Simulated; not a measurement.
## Ladder of methods for the magnetic moment of antiferromagnetic bcc Cr

Reference value: 0.62 μB (measured, temperature not stated, largest site moment along the wave; the measured ground state is an incommensurate spin density wave; as tabulated in Houchins and Viswanathan (2017), arXiv:1706.00416).

Question: What do LDA, PBE, PBE-D4, r²SCAN-D4, B3LYP (VWN-RPA form), PBE0, Hartree–Fock give, and how far is each from the reference?

Answer: 
```tsv
level (code)	value (μB)	cell (Å³/atom)	difference (μB)
LDA	0.49	12.01	-0.13
PBE	1.02	11.77	+0.40
PBE-D4	0.70	11.39	+0.08
r²SCAN-D4	2.45	12.79	+1.83
B3LYP (VWN-RPA form)	3.09	14.28	+2.47
PBE0	3.15	14.11	+2.53
Hartree–Fock	3.56	12.97	+2.94
```

Once the reference is moved by up to 0.10 μB (a margin picked here for doubts on the reference and the settings, and for temperature and zero-point motion) and values within 0.02 μB count as equal, the nearest can be PBE-D4 (+0.08 μB) or LDA (-0.13 μB). Farthest off among them: Hartree–Fock (+2.94 μB).

Computed moments are spin moments: for ferromagnetic elements the cell's total per atom, else within a sphere about the site; measured ones can hold an orbital part. Other magnetic orders were not compared. Spin-polarised runs: LDA (opposed moments), PBE (opposed moments), PBE-D4 (opposed moments), r²SCAN-D4 (opposed moments), B3LYP (VWN-RPA form) (opposed moments), PBE0 (opposed moments), Hartree–Fock (opposed moments). LDA, PBE, PBE-D4, r²SCAN-D4, B3LYP (VWN-RPA form), PBE0, Hartree–Fock: the commensurate order stands in for chromium's spin-density wave, and the size of the moments varies much between levels. B3LYP (VWN-RPA form), PBE0: the cell is over a tenth larger than the measured one, which goes with the far too large moments. Hartree–Fock: exact exchange on metals is sensitive to the k mesh and can open a false gap. Here PBE0 and Hartree–Fock did end in gapped states (0.4 and 3.3 eV on their meshes), though chromium is a metal. Hartree–Fock: the PAW data were made under another functional than the one run. The moment grows with the cell, so PBE-D4's closeness to the reference rests in part on its too small cell. Values are at the level's own equilibrium cell; LDA at the measured cell; Hartree–Fock at the r²SCAN cell. Cutoffs, k meshes and smearing differ between the levels: the Fermi–Dirac width is 0.1 eV for PBE-D4, r²SCAN-D4 and Hartree–Fock and 0.05 eV for the others, and a wider smearing can lower small moments such as PBE-D4's. The program's density-functional and Hartree–Fock values are scalar-relativistic unless marked +SOC, with PAW data made under PBE.

Differences are worked out from the printed values.

The program is an electronic-structure code.
